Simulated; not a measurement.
# The cluster Tl₂F+: trial inputs and their diagnosis

4 inputs were typed for the cluster Tl₂F+. Each is run as it stands; the log then has to tell whether the result can be used.

Computed with an electronic-structure code, Gaussian basis. Level: the settings change from run to run.

2 further runs of the same task are left out: 2 set aside as unsound or not needed.

### Step 1. The geometry

The geometry comes from an earlier relaxation with PBE-D4 in a triple-zeta def2 set; it is a stationary point. Tl takes a core potential in def2 sets; no spin-orbit term is included.

3 atoms, charge 1, spin multiplicity 1.

Atoms are counted from 1 here; the program's logs count them from 0.

Bond lengths: Tl1–F3 2.314 Å, Tl2–F3 2.314 Å. Angles: Tl1–F3–Tl2 180.0°.

Geometry (Å):

```xyz
3
FTl2
Tl    0.5066    1.2642    1.8711
Tl   -0.5062   -1.2639   -1.8714
F    -0.0005   -0.0003    0.0003
```

### Step 2. Attempt 1

File in.yaml:

```yaml
crystal:
  periodic: [false, false, false]
  atoms:
    - {symbol: Tl, position_ang: [0.506645, 1.264182, 1.871086]}
    - {symbol: Tl, position_ang: [-0.506162, -1.263881, -1.871423]}
    - {symbol: F, position_ang: [-0.000493, -0.000291, 0.000327]}
basis:
  gaussian: {orbitals: def2-SVPD, fitting: {mean_field: cc-pVTZ-jkfit}}
total_charge: 2
magnetization: {spin_polarized: true, initial_magnetization: 1}
hamiltonian: {xc: {name: B97}}
scf: {omitted_lower_state_checks: [starts]}
output: {forces: true}
```

On the command line:

```bash
dft run in.yaml --threads 2 --pin off --events-out ev --progress --plain --max-ram 4352MiB
```

The program printed:

```text
Functional definition: B97
  name "B97"
  cite "Becke, J. Chem. Phys. 107, 8554 (1997) doi:10.1063/1.475007"
  parameter cx = 0.1943
  parameter cx0 = 0.8094
  parameter cx1 = 0.5073
  parameter cx2 = 0.7481
  parameter css0 = 0.1737
  parameter css1 = 2.3487
  parameter css2 = -2.4868
  parameter cos0 = 0.9454
  parameter cos1 = 0.7471
  parameter cos2 = -4.5961
  exchange = spin_sum(e_x_unif_s*poly(b97_u_x, cx0, cx1, cx2)) + cx*exact_x
  correlation = spin_sum(e_c_pw_same_spin*poly(b97_u_same, css0, css1, css2))
      + integral(e_c_pw_opposite_spin*poly(b97_u_opposite, cos0, cos1, cos2))
these checks for a lower state are left out or cut short: starts
Error: <dir> the basis set cc-pVTZ-JKFIT has no functions for Tl
```

It took 0.1 s on 2 threads of Arm Neoverse N1, shared host.

**Diagnosis.** Refused before any calculation. The fitting set named has no entry for an element of this molecule. Cure: leave the fitting key out, or name a set that covers all elements and suits the basis. The input also asks for charge 2 and multiplicity 2, not those of the species named; set them back first.

### Step 3. Attempt 2

File in.yaml:

```yaml
crystal:
  periodic: [false, false, false]
  atoms:
    - {symbol: Tl, position_ang: [0.506645, 1.264182, 1.871086]}
    - {symbol: Tl, position_ang: [-0.506162, -1.263881, -1.871423]}
    - {symbol: F, position_ang: [-0.000493, -0.000291, 0.000327]}
basis:
  gaussian: {orbitals: def2-SVPD, fitting: {mean_field: cc-pVTZ-jkfit}}
total_charge: 1
hamiltonian: {xc: {name: PBEsol}, pseudopotentials: {relativity: scalar}}
scf: {omitted_lower_state_checks: [starts]}
```

The command is unchanged.

The program printed:

```text
Functional definition: PBEsol
  name "PBEsol"
  cite "Perdew et al., Phys. Rev. Lett. 100, 136406 (2008) doi:10.1103/PhysRevLett.100.136406"
  cite "Perdew, Burke & Ernzerhof, Phys. Rev. Lett. 77, 3865 (1996) doi:10.1103/PhysRevLett.77.3865"
  parent pbesol
  exchange = pbesol_x
  correlation = pbesol_c
these checks for a lower state are left out or cut short: starts
Error: <dir> the basis set cc-pVTZ-JKFIT has no functions for Tl
```

Run time: 0.1 s. Hardware: 2 threads of Arm Neoverse N1, shared host.

**Diagnosis.** Refused before any calculation. The fitting set named has no entry for an element of this molecule. Cure: leave the fitting key out, or name a set that covers all elements and suits the basis.

### Step 4. Attempt 3

File in.yaml:

```yaml
crystal:
  periodic: [false, false, false]
  atoms:
    - {symbol: Tl, position_ang: [0.354652, 0.884927, 1.309760]}
    - {symbol: Tl, position_ang: [-0.303697, -0.758329, -1.122854]}
    - {symbol: F, position_ang: [-0.000345, -0.000204, 0.000229]}
basis:
  gaussian: {orbitals: def2-TZVP, nuclear_model: gaussian}
total_charge: 1
hamiltonian: {xc: {name: CAM-B3LYP}, dispersion: d4}
scf: {omitted_lower_state_checks: [starts]}
```

Same command.

The program printed, cut to the lines that bear on the results:

```text
Functional definition: CAM-B3LYP
  name "CAM-B3LYP"
  cite "Yanai, Tew & Handy, Chem. Phys. Lett. 393, 51 (2004) doi:10.1016/j.cplett.2004.06.011"
  cite "Iikura, Tsuneda, Yanai & Hirao, J. Chem. Phys. 115, 3540 (2001) doi:10.1063/1.1383587"
  cite "Becke, Phys. Rev. A 38, 3098 (1988) doi:10.1103/PhysRevA.38.3098"
  cite "Lee, Yang & Parr, Phys. Rev. B 37, 785 (1988) doi:10.1103/PhysRevB.37.785"
  cite "Vosko, Wilk & Nusair, Can. J. Phys. 58, 1200 (1980) doi:10.1139/p80-159"
[...]
  # Exact exchange under (alpha + beta erf(omega r))/r, Becke's under what is left of 1/r.
[...]
1042 factors; their error is unknown
265 factors; integrals over basis functions are off by at most 8.5e-5 eV
[...]
mean field -12078.42870777 eV, -443.8740679576 hartree, gradient 5.7e-5 eV, S^2 0.000000; 0 other end points of the search recorded, 0 dependent functions left out
reference -12078.42880685 eV, -443.8740715986 hartree; 25, 25 occupied and 106, 106 virtual orbitals, 1042 factors
Total energy: -12078.49186458 eV, -443.8763889273 hartree
Checks for a lower state left out: starts
```

Wall time 4.7 s (2 threads of Arm Neoverse N1, shared host).

**Diagnosis.** It ended without an error, which proves nothing about the input. The geometry is squeezed well below its size. The shortest distance is 1.39 Å (Tl2–F3), against 2.31 Å in the relaxed molecule. Its energy is no property of the relaxed molecule. To mend it, use the relaxed coordinates.

### Step 5. Attempt 4

File in.yaml:

```yaml
crystal:
  periodic: [false, false, false]
  atoms:
    - {symbol: Tl, position_ang: [0.506645, 1.264182, 1.871086]}
    - {symbol: h, position_ang: [-0.506162, -1.263881, -1.871423]}
    - {symbol: F, position_ang: [-0.000493, -0.000291, 0.000327]}
basis:
  gaussian: {orbitals: def2-SVPD}
total_charge: 1
hamiltonian: {xc: {name: PBE}}
correlation: {method: rpa, electrons: all}
scf: {omitted_lower_state_checks: [starts]}
```

Launched as before.

The program printed:

```text
Error: YAML parse error: error: line 5 column 16: `h` is not an element symbol (H … Og, case-exact)
 --> <input>:5:16
  |
3 |   atoms:
4 |     - {symbol: Tl, position_ang: [0.506645, 1.264182, 1.871086]}
5 |     - {symbol: h, position_ang: [-0.506162, -1.263881, -1.871423]}
  |                ^ `h` is not an element symbol (H … Og, case-exact)
6 |     - {symbol: F, position_ang: [-0.000493, -0.000291, 0.000327]}
7 | basis:
  |
```

It took 0.05 s on 2 threads of Arm Neoverse N1, shared host.

What is wrong: Refused before any calculation. An element symbol is wrong. Fix: correct the symbol.

### Step 6. Summary

```
attempt                level      ended                                                               cause    time
      1        B97/def2-SVPD    refused  the fitting set named has no entry for an element of this molecule   0.1 s
      2     PBEsol/def2-SVPD    refused  the fitting set named has no entry for an element of this molecule   0.1 s
      3  CAM-B3LYP/def2-TZVP  converged                        the geometry is squeezed well below its size   4.7 s
      4        RPA/def2-SVPD    refused                                          an element symbol is wrong  0.05 s
```

3 refused, 1 converged. A refusal costs next to no computing time. The dangerous case is the input that converges on a wrong geometry, charge, spin, basis or grid: often only a look at the input shows it.
